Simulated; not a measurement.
# MgSiH2 (singlet): r2SCAN, PBE0 over a scan of the distance Si1–H3, 6-31G

How well do these functionals follow the top wave-function level for MgSiH2 (singlet) over a scan of the distance Si1–H3?

Program: an electronic-structure code, Gaussian basis. Level of theory: 6-31G, all electrons in the functionals. These are calculated values, not measurements.

The runs, in order: r2SCAN, PBE0, at 1.216 Å; 1.396 Å; 1.535 Å; 1.714 Å; 1.828 Å; 2.149 Å; 2.408 Å; 2.863 Å; 3.362 Å; 4.217 Å; 5.218 Å.

38 further runs of the same task are left out: 16 for a known fault of the program, 18 that didn't finish, 4 set aside as unsound or not needed. Runs told in other sessions of the task aren't counted.

### 1 The geometry

The geometry derives from a PBE0/def2-TZVP stationary point (not a proven minimum). One bond is set to the value named and the two fragments are kept rigid.

4 atoms, charge 0, spin multiplicity 1.

Atoms are counted from 1 here; the program's logs count them from 0.

Bond lengths: Si1–Mg2 2.671 Å, Si1–H3 1.535 Å, Mg2–H4 1.719 Å. Angles: Mg2–Si1–H3 87.6°, Si1–Mg2–H4 177.9°.

No dispersion term is added.

The geometry shown and the zero of energy belong to the point 1.535 Å. The yardstick, FCI, and other wave-function levels (R restricted, U unrestricted, valence and pair active spaces) come from earlier runs.

### 2 r2SCAN, 1.216 Å

in.yaml reads:

```yaml
crystal:
  periodic: [false, false, false]
  atoms:
    - {symbol: Si, position_ang: [0.000000, -0.069900, 1.273659]}
    - {symbol: Mg, position_ang: [0.000000, 0.031877, -1.395293]}
    - {symbol: H, position_ang: [0.000000, 1.146094, 1.269776]}
    - {symbol: H, position_ang: [0.000000, 0.032959, -3.113908]}
basis:
  gaussian: {orbitals: 6-31G}
magnetization: {spin_polarized: true, initial_magnetization: 0}
hamiltonian: {xc: {name: r2SCAN}}
```

Launch:

```sh
$ dft run in.yaml --threads 1 --pin off --events-out ev --progress --plain --max-ram 2393MiB
```

Log:

```text
Functional definition: r2SCAN
  name "r2SCAN"
  cite "Furness, Kaplan, Ning, Perdew & Sun, J. Phys. Chem. Lett. 11, 8208 (2020) doi:10.1021/acs.jpclett.0c02405"
  cite "Furness, Kaplan, Ning, Perdew & Sun, J. Phys. Chem. Lett. 11, 9248 (2020) doi:10.1021/acs.jpclett.0c03077"
  parent r2scan
  parameter k0 = 0.174
  parameter k1 = 0.065
  parameter a1 = 4.9479
  exchange = r2scan_x(k0 = k0, k1 = k1, a1 = a1)
  correlation = r2scan_c
336 factors; integrals over basis functions are off by at most 1.3e-4 eV
mean field evaluation 1: about -13346.1665 eV, gradient 1.0e1 eV
mean field evaluation 2: about -13346.3832 eV, gradient 8.8e0 eV
mean field evaluation 4: about -13347.3334 eV, gradient 3.9e-1 eV
mean field evaluation 8: about -13347.3300 eV, gradient 2.4e-3 eV
mean field evaluation 16: about -13347.5337 eV, gradient 1.2e-1 eV
mean field evaluation 32: about -13347.3300 eV, gradient 1.6e-4 eV
mean field -13347.53487702 eV, -490.5128594464 hartree, gradient 1.1e-5 eV, S^2 0.678622; 7 other end points of the search recorded, 0 dependent functions left out
reference -13347.53489792 eV, -490.5128602144 hartree; 14, 14 occupied and 16, 16 virtual orbitals, 336 factors
Total energy: -13347.53489792 eV, -490.5128602144 hartree
```

It took 8 s on 1 thread of Arm Neoverse V1, shared host.

From the report: ⟨S²⟩ of the determinant 0.679 (pure singlet: 0.00). The determinant of r2SCAN (⟨S²⟩ 0.68) is far from a pure spin state, so its energy mixes those of several spin states; that is harmless only where they are near-degenerate.

### 3 r2SCAN, 1.396 Å

in.yaml reads:

```yaml
crystal:
  periodic: [false, false, false]
  atoms:
    - {symbol: Si, position_ang: [0.000000, -0.073235, 1.273670]}
    - {symbol: Mg, position_ang: [0.000000, 0.028542, -1.395282]}
    - {symbol: H, position_ang: [0.000000, 1.322758, 1.269212]}
    - {symbol: H, position_ang: [0.000000, 0.029624, -3.113897]}
basis:
  gaussian: {orbitals: 6-31G}
magnetization: {spin_polarized: true, initial_magnetization: 0}
hamiltonian: {xc: {name: r2SCAN}}
output: {forces: true}
```

The command is unchanged.

Log, shortened:

```text
Functional definition: r2SCAN
  name "r2SCAN"
  cite "Furness, Kaplan, Ning, Perdew & Sun, J. Phys. Chem. Lett. 11, 8208 (2020) doi:10.1021/acs.jpclett.0c02405"
  cite "Furness, Kaplan, Ning, Perdew & Sun, J. Phys. Chem. Lett. 11, 9248 (2020) doi:10.1021/acs.jpclett.0c03077"
  parent r2scan
[...]
336 factors; integrals over basis functions are off by at most 1.8e-4 eV
[...]
mean field -13348.69502394 eV, -490.5554940594 hartree, gradient 2.5e-5 eV, S^2 0.656037; 7 other end points of the search recorded, 0 dependent functions left out
[...]
reference -13348.69504469 eV, -490.5554948219 hartree; 14, 14 occupied and 16, 16 virtual orbitals, 336 factors
Total energy: -13348.69504469 eV, -490.5554948219 hartree
Atom 0 at     0.000000    -0.073235     1.273670 Å, force    -0.000001    -3.105994    -0.418500 eV/Å
Atom 1 at     0.000000     0.028542    -1.395282 Å, force     0.000001    -0.233954     0.225081 eV/Å
Atom 2 at     0.000000     1.322758     1.269212 Å, force     0.000000     3.308188     0.330602 eV/Å
Atom 3 at     0.000000     0.029624    -3.113897 Å, force    -0.000000     0.031760    -0.137183 eV/Å
Dipole moment:     0.000000     0.148467    -0.041630 e Å
```

It took 8.5 s on 1 thread of Arm Neoverse V1, shared host.

From the report: ⟨S²⟩ of the determinant 0.656 (pure singlet: 0.00). The determinant of r2SCAN (⟨S²⟩ 0.66) is far from a pure spin state, so its energy mixes those of several spin states; that is harmless only where they are near-degenerate.

### 4 r2SCAN, 1.535 Å

in.yaml reads:

```yaml
crystal:
  periodic: [false, false, false]
  atoms:
    - {symbol: Si, position_ang: [0.000000, -0.075803, 1.273678]}
    - {symbol: Mg, position_ang: [0.000000, 0.025974, -1.395274]}
    - {symbol: H, position_ang: [0.000000, 1.458820, 1.268777]}
    - {symbol: H, position_ang: [0.000000, 0.027056, -3.113889]}
basis:
  gaussian: {orbitals: 6-31G}
magnetization: {spin_polarized: true, initial_magnetization: 0}
hamiltonian: {xc: {name: r2SCAN}}
output: {forces: true}
```

The command is unchanged.

Log, shortened:

```text
Functional definition: r2SCAN
  name "r2SCAN"
  cite "Furness, Kaplan, Ning, Perdew & Sun, J. Phys. Chem. Lett. 11, 8208 (2020) doi:10.1021/acs.jpclett.0c02405"
  cite "Furness, Kaplan, Ning, Perdew & Sun, J. Phys. Chem. Lett. 11, 9248 (2020) doi:10.1021/acs.jpclett.0c03077"
  parent r2scan
[...]
336 factors; integrals over basis functions are off by at most 2.1e-4 eV
[...]
mean field -13348.93924491 eV, -490.5644690145 hartree, gradient 1.9e-5 eV, S^2 0.641930; 7 other end points of the search recorded, 0 dependent functions left out
[...]
reference -13348.93926558 eV, -490.5644697740 hartree; 14, 14 occupied and 16, 16 virtual orbitals, 336 factors
Total energy: -13348.93926558 eV, -490.5644697740 hartree
Atom 0 at     0.000000    -0.075803     1.273678 Å, force    -0.000000    -0.342434    -0.299744 eV/Å
Atom 1 at     0.000000     0.025974    -1.395274 Å, force     0.000000    -0.176202     0.210978 eV/Å
Atom 2 at     0.000000     1.458820     1.268777 Å, force     0.000000     0.490979     0.220651 eV/Å
Atom 3 at     0.000000     0.027056    -3.113889 Å, force    -0.000000     0.027657    -0.131885 eV/Å
Dipole moment:     0.000000     0.076242    -0.061812 e Å
```

It took 9 s on 1 thread of Arm Neoverse V1, shared host.

From the report: ⟨S²⟩ of the determinant 0.642 (pure singlet: 0.00). The determinant of r2SCAN (⟨S²⟩ 0.64) is far from a pure spin state, so its energy mixes those of several spin states; that is harmless only where they are near-degenerate.

### 5 r2SCAN, 1.714 Å

in.yaml reads:

```yaml
crystal:
  periodic: [false, false, false]
  atoms:
    - {symbol: Si, position_ang: [0.000000, -0.079126, 1.273689]}
    - {symbol: Mg, position_ang: [0.000000, 0.022651, -1.395263]}
    - {symbol: H, position_ang: [0.000000, 1.634865, 1.268215]}
    - {symbol: H, position_ang: [0.000000, 0.023733, -3.113878]}
basis:
  gaussian: {orbitals: 6-31G}
magnetization: {spin_polarized: true, initial_magnetization: 0}
hamiltonian: {xc: {name: r2SCAN}}
output: {forces: true}
```

Launched as before.

Log, shortened:

```text
Functional definition: r2SCAN
  name "r2SCAN"
  cite "Furness, Kaplan, Ning, Perdew & Sun, J. Phys. Chem. Lett. 11, 8208 (2020) doi:10.1021/acs.jpclett.0c02405"
  cite "Furness, Kaplan, Ning, Perdew & Sun, J. Phys. Chem. Lett. 11, 9248 (2020) doi:10.1021/acs.jpclett.0c03077"
  parent r2scan
[...]
336 factors; integrals over basis functions are off by at most 2.2e-4 eV
[...]
mean field -13348.84010228 eV, -490.5608255899 hartree, gradient 2.4e-5 eV, S^2 0.628196; 9 other end points of the search recorded, 0 dependent functions left out
[...]
reference -13348.84012293 eV, -490.5608263487 hartree; 14, 14 occupied and 16, 16 virtual orbitals, 336 factors
Total energy: -13348.84012293 eV, -490.5608263487 hartree
Atom 0 at     0.000000    -0.079126     1.273689 Å, force     0.000000     1.430749    -0.172242 eV/Å
Atom 1 at     0.000000     0.022651    -1.395263 Å, force    -0.000000    -0.104083     0.191662 eV/Å
Atom 2 at     0.000000     1.634865     1.268215 Å, force    -0.000000    -1.349436     0.104129 eV/Å
Atom 3 at     0.000000     0.023733    -3.113878 Å, force     0.000000     0.022770    -0.123549 eV/Å
Dipole moment:    -0.000000    -0.020025    -0.087042 e Å
```

Wall time 12 s (1 thread of Arm Neoverse V1, shared host).

From the report: ⟨S²⟩ of the determinant 0.628 (pure singlet: 0.00). The determinant of r2SCAN (⟨S²⟩ 0.63) is far from a pure spin state, so its energy mixes those of several spin states; that is harmless only where they are near-degenerate.

From 1.535 Å: +9.6 kJ/mol.

### 6 r2SCAN, 1.828 Å

in.yaml reads:

```yaml
crystal:
  periodic: [false, false, false]
  atoms:
    - {symbol: Si, position_ang: [0.000000, -0.081238, 1.273696]}
    - {symbol: Mg, position_ang: [0.000000, 0.020539, -1.395256]}
    - {symbol: H, position_ang: [0.000000, 1.746753, 1.267858]}
    - {symbol: H, position_ang: [0.000000, 0.021621, -3.113871]}
basis:
  gaussian: {orbitals: 6-31G}
magnetization: {spin_polarized: true, initial_magnetization: 0}
hamiltonian: {xc: {name: r2SCAN}}
output: {forces: true}
```

The command is unchanged.

Log, shortened:

```text
Functional definition: r2SCAN
  name "r2SCAN"
  cite "Furness, Kaplan, Ning, Perdew & Sun, J. Phys. Chem. Lett. 11, 8208 (2020) doi:10.1021/acs.jpclett.0c02405"
  cite "Furness, Kaplan, Ning, Perdew & Sun, J. Phys. Chem. Lett. 11, 9248 (2020) doi:10.1021/acs.jpclett.0c03077"
  parent r2scan
[...]
336 factors; integrals over basis functions are off by at most 2.0e-4 eV
[...]
mean field -13348.65032751 eV, -490.5538514958 hartree, gradient 1.8e-5 eV, S^2 0.621902; 8 other end points of the search recorded, 0 dependent functions left out
[...]
reference -13348.65034816 eV, -490.5538522548 hartree; 14, 14 occupied and 16, 16 virtual orbitals, 336 factors
Total energy: -13348.65034816 eV, -490.5538522548 hartree
Atom 0 at     0.000000    -0.081238     1.273696 Å, force     0.000000     1.965949    -0.105944 eV/Å
Atom 1 at     0.000000     0.020539    -1.395256 Å, force    -0.000000    -0.060878     0.179303 eV/Å
Atom 2 at     0.000000     1.746753     1.267858 Å, force    -0.000000    -1.924756     0.044427 eV/Å
Atom 3 at     0.000000     0.021621    -3.113871 Å, force     0.000000     0.019686    -0.117785 eV/Å
Dipole moment:    -0.000000    -0.079912    -0.101467 e Å
```

Wall time 12 s (1 thread of Arm Neoverse V1, shared host).

From the report: ⟨S²⟩ of the determinant 0.622 (pure singlet: 0.00). The determinant of r2SCAN (⟨S²⟩ 0.62) is far from a pure spin state, so its energy mixes those of several spin states; that is harmless only where they are near-degenerate.

From 1.535 Å: +27.9 kJ/mol.

### 7 r2SCAN, 2.149 Å

in.yaml reads:

```yaml
crystal:
  periodic: [false, false, false]
  atoms:
    - {symbol: Si, position_ang: [0.000000, -0.087185, 1.273715]}
    - {symbol: Mg, position_ang: [0.000000, 0.014592, -1.395237]}
    - {symbol: H, position_ang: [0.000000, 2.061804, 1.266852]}
    - {symbol: H, position_ang: [0.000000, 0.015674, -3.113852]}
basis:
  gaussian: {orbitals: 6-31G}
magnetization: {spin_polarized: true, initial_magnetization: 0}
hamiltonian: {xc: {name: r2SCAN}}
```

Launched as before.

Log, shortened:

```text
Functional definition: r2SCAN
  name "r2SCAN"
  cite "Furness, Kaplan, Ning, Perdew & Sun, J. Phys. Chem. Lett. 11, 8208 (2020) doi:10.1021/acs.jpclett.0c02405"
  cite "Furness, Kaplan, Ning, Perdew & Sun, J. Phys. Chem. Lett. 11, 9248 (2020) doi:10.1021/acs.jpclett.0c03077"
  parent r2scan
[...]
336 factors; integrals over basis functions are off by at most 2.0e-4 eV
[...]
mean field -13347.92293385 eV, -490.5271202719 hartree, gradient 1.8e-5 eV, S^2 0.612075; 9 other end points of the search recorded, 0 dependent functions left out
reference -13347.92295455 eV, -490.5271210327 hartree; 14, 14 occupied and 16, 16 virtual orbitals, 336 factors
Total energy: -13347.92295455 eV, -490.5271210327 hartree
```

It took 11 s on 1 thread of Arm Neoverse V1, shared host.

From the report: ⟨S²⟩ of the determinant 0.612 (pure singlet: 0.00). The determinant of r2SCAN (⟨S²⟩ 0.61) is far from a pure spin state, so its energy mixes those of several spin states; that is harmless only where they are near-degenerate.

From 1.535 Å: +98.1 kJ/mol.

### 8 r2SCAN, 2.408 Å

in.yaml reads:

```yaml
crystal:
  periodic: [false, false, false]
  atoms:
    - {symbol: Si, position_ang: [0.000000, -0.091983, 1.273730]}
    - {symbol: Mg, position_ang: [0.000000, 0.009794, -1.395222]}
    - {symbol: H, position_ang: [0.000000, 2.316005, 1.266040]}
    - {symbol: H, position_ang: [0.000000, 0.010876, -3.113837]}
basis:
  gaussian: {orbitals: 6-31G}
magnetization: {spin_polarized: true, initial_magnetization: 0}
hamiltonian: {xc: {name: r2SCAN}}
```

Same command.

Log, shortened:

```text
Functional definition: r2SCAN
  name "r2SCAN"
  cite "Furness, Kaplan, Ning, Perdew & Sun, J. Phys. Chem. Lett. 11, 8208 (2020) doi:10.1021/acs.jpclett.0c02405"
  cite "Furness, Kaplan, Ning, Perdew & Sun, J. Phys. Chem. Lett. 11, 9248 (2020) doi:10.1021/acs.jpclett.0c03077"
  parent r2scan
[...]
336 factors; integrals over basis functions are off by at most 1.7e-4 eV
[...]
mean field -13347.30540808 eV, -490.5044266184 hartree, gradient 2.0e-5 eV, S^2 0.609881; 11 other end points of the search recorded, 0 dependent functions left out
reference -13347.30542878 eV, -490.5044273792 hartree; 14, 14 occupied and 16, 16 virtual orbitals, 336 factors
Total energy: -13347.30542878 eV, -490.5044273792 hartree
```

It took 15 s on 1 thread of Arm Neoverse V1, shared host.

From the report: ⟨S²⟩ of the determinant 0.610 (pure singlet: 0.00). The determinant of r2SCAN (⟨S²⟩ 0.61) is far from a pure spin state, so its energy mixes those of several spin states; that is harmless only where they are near-degenerate.

From 1.535 Å: +157.6 kJ/mol.

### 9 r2SCAN, 2.863 Å

in.yaml reads:

```yaml
crystal:
  periodic: [false, false, false]
  atoms:
    - {symbol: Si, position_ang: [0.000000, -0.100413, 1.273757]}
    - {symbol: Mg, position_ang: [0.000000, 0.001364, -1.395195]}
    - {symbol: H, position_ang: [0.000000, 2.762573, 1.264614]}
    - {symbol: H, position_ang: [0.000000, 0.002446, -3.113810]}
basis:
  gaussian: {orbitals: 6-31G}
magnetization: {spin_polarized: true, initial_magnetization: 0}
hamiltonian: {xc: {name: r2SCAN}}
```

The command is unchanged.

Log, shortened:

```text
Functional definition: r2SCAN
  name "r2SCAN"
  cite "Furness, Kaplan, Ning, Perdew & Sun, J. Phys. Chem. Lett. 11, 8208 (2020) doi:10.1021/acs.jpclett.0c02405"
  cite "Furness, Kaplan, Ning, Perdew & Sun, J. Phys. Chem. Lett. 11, 9248 (2020) doi:10.1021/acs.jpclett.0c03077"
  parent r2scan
[...]
336 factors; integrals over basis functions are off by at most 2.4e-4 eV
[...]
mean field -13346.52320315 eV, -490.4756811174 hartree, gradient 2.5e-5 eV, S^2 1.138489; 20 other end points of the search recorded, 0 dependent functions left out
reference -13346.52322384 eV, -490.4756818778 hartree; 14, 14 occupied and 16, 16 virtual orbitals, 336 factors
Total energy: -13346.52322384 eV, -490.4756818778 hartree
```

It took 22 s on 1 thread of Arm Neoverse V1, shared host.

From the report: ⟨S²⟩ of the determinant 1.138 (pure singlet: 0.00). The determinant of r2SCAN (⟨S²⟩ 1.14) is far from a pure spin state, so its energy mixes those of several spin states; that is harmless only where they are near-degenerate.

From 1.535 Å: +233.1 kJ/mol.

### 10 r2SCAN, 3.362 Å

in.yaml reads:

```yaml
crystal:
  periodic: [false, false, false]
  atoms:
    - {symbol: Si, position_ang: [0.000000, -0.109657, 1.273786]}
    - {symbol: Mg, position_ang: [0.000000, -0.007880, -1.395166]}
    - {symbol: H, position_ang: [0.000000, 3.252326, 1.263049]}
    - {symbol: H, position_ang: [0.000000, -0.006798, -3.113781]}
basis:
  gaussian: {orbitals: 6-31G}
magnetization: {spin_polarized: true, initial_magnetization: 0}
hamiltonian: {xc: {name: r2SCAN}}
```

Launched as before.

Log, shortened:

```text
Functional definition: r2SCAN
  name "r2SCAN"
  cite "Furness, Kaplan, Ning, Perdew & Sun, J. Phys. Chem. Lett. 11, 8208 (2020) doi:10.1021/acs.jpclett.0c02405"
  cite "Furness, Kaplan, Ning, Perdew & Sun, J. Phys. Chem. Lett. 11, 9248 (2020) doi:10.1021/acs.jpclett.0c03077"
  parent r2scan
[...]
337 factors; integrals over basis functions are off by at most 2.3e-4 eV
[...]
mean field -13346.15774684 eV, -490.4622508457 hartree, gradient 3.5e-6 eV, S^2 1.407146; 25 other end points of the search recorded, 0 dependent functions left out
reference -13346.15776806 eV, -490.4622516256 hartree; 14, 14 occupied and 16, 16 virtual orbitals, 337 factors
Total energy: -13346.15776806 eV, -490.4622516256 hartree
```

Wall time 31 s (1 thread of Arm Neoverse V1, shared host).

From the report: ⟨S²⟩ of the determinant 1.407 (pure singlet: 0.00). The determinant of r2SCAN (⟨S²⟩ 1.41) is far from a pure spin state, so its energy mixes those of several spin states; that is harmless only where they are near-degenerate.

From 1.535 Å: +268.4 kJ/mol.

### 11 r2SCAN, 4.217 Å

in.yaml reads:

```yaml
crystal:
  periodic: [false, false, false]
  atoms:
    - {symbol: Si, position_ang: [0.000000, -0.125497, 1.273837]}
    - {symbol: Mg, position_ang: [0.000000, -0.023720, -1.395115]}
    - {symbol: H, position_ang: [0.000000, 4.091482, 1.260370]}
    - {symbol: H, position_ang: [0.000000, -0.022638, -3.113730]}
basis:
  gaussian: {orbitals: 6-31G}
magnetization: {spin_polarized: true, initial_magnetization: 0}
hamiltonian: {xc: {name: r2SCAN}}
output: {forces: true}
```

Same command.

Log, shortened:

```text
Functional definition: r2SCAN
  name "r2SCAN"
  cite "Furness, Kaplan, Ning, Perdew & Sun, J. Phys. Chem. Lett. 11, 8208 (2020) doi:10.1021/acs.jpclett.0c02405"
  cite "Furness, Kaplan, Ning, Perdew & Sun, J. Phys. Chem. Lett. 11, 9248 (2020) doi:10.1021/acs.jpclett.0c03077"
  parent r2scan
[...]
337 factors; integrals over basis functions are off by at most 2.2e-4 eV
[...]
mean field -13345.93713783 eV, -490.4541436140 hartree, gradient 6.1e-6 eV, S^2 1.567212; 21 other end points of the search recorded, 0 dependent functions left out
[...]
reference -13345.93715914 eV, -490.4541443973 hartree; 14, 14 occupied and 16, 16 virtual orbitals, 337 factors
WARN: the results are in doubt because the forces break the atoms' symmetry
Total energy: -13345.93715914 eV, -490.4541443973 hartree
Atom 0 at     0.000000    -0.125497     1.273837 Å, force     0.005245     0.101281    -0.019282 eV/Å
Atom 1 at     0.000000    -0.023720    -1.395115 Å, force    -0.013714    -0.000413     0.149873 eV/Å
Atom 2 at     0.000000     4.091482     1.260370 Å, force     0.000127    -0.112565    -0.012280 eV/Å
Atom 3 at     0.000000    -0.022638    -3.113730 Å, force     0.008342     0.011696    -0.118311 eV/Å
Dipole moment:    -0.004113    -0.052990    -0.069174 e Å
In doubt: the forces break the atoms' symmetry
```

It took 38 s on 1 thread of Arm Neoverse V1, shared host.

From the report: ⟨S²⟩ of the determinant 1.567 (pure singlet: 0.00). The determinant of r2SCAN (⟨S²⟩ 1.57) is far from a pure spin state, so its energy mixes those of several spin states; that is harmless only where they are near-degenerate. The program marks this result as in doubt; its last lines say why.

From 1.535 Å: +289.7 kJ/mol.

### 12 r2SCAN, 5.218 Å

in.yaml reads:

```yaml
crystal:
  periodic: [false, false, false]
  atoms:
    - {symbol: Si, position_ang: [0.000000, -0.144041, 1.273896]}
    - {symbol: Mg, position_ang: [0.000000, -0.042264, -1.395056]}
    - {symbol: H, position_ang: [0.000000, 5.073932, 1.257232]}
    - {symbol: H, position_ang: [0.000000, -0.041182, -3.113671]}
basis:
  gaussian: {orbitals: 6-31G}
magnetization: {spin_polarized: true, initial_magnetization: 0}
hamiltonian: {xc: {name: r2SCAN}}
```

The command is unchanged.

Log, shortened:

```text
Functional definition: r2SCAN
  name "r2SCAN"
  cite "Furness, Kaplan, Ning, Perdew & Sun, J. Phys. Chem. Lett. 11, 8208 (2020) doi:10.1021/acs.jpclett.0c02405"
  cite "Furness, Kaplan, Ning, Perdew & Sun, J. Phys. Chem. Lett. 11, 9248 (2020) doi:10.1021/acs.jpclett.0c03077"
  parent r2scan
[...]
336 factors; integrals over basis functions are off by at most 2.1e-4 eV
[...]
mean field -13345.89079853 eV, -490.4524406762 hartree, gradient 7.0e-6 eV, S^2 1.601819; 21 other end points of the search recorded, 0 dependent functions left out
reference -13345.89082077 eV, -490.4524414938 hartree; 14, 14 occupied and 16, 16 virtual orbitals, 336 factors
Total energy: -13345.89082077 eV, -490.4524414938 hartree
```

It took 46 s on 1 thread of Arm Neoverse V1, shared host.

From the report: ⟨S²⟩ of the determinant 1.602 (pure singlet: 0.00). The determinant of r2SCAN (⟨S²⟩ 1.60) is far from a pure spin state, so its energy mixes those of several spin states; that is harmless only where they are near-degenerate.

From 1.535 Å: +294.1 kJ/mol.

(Continued in part 2 of 2.)
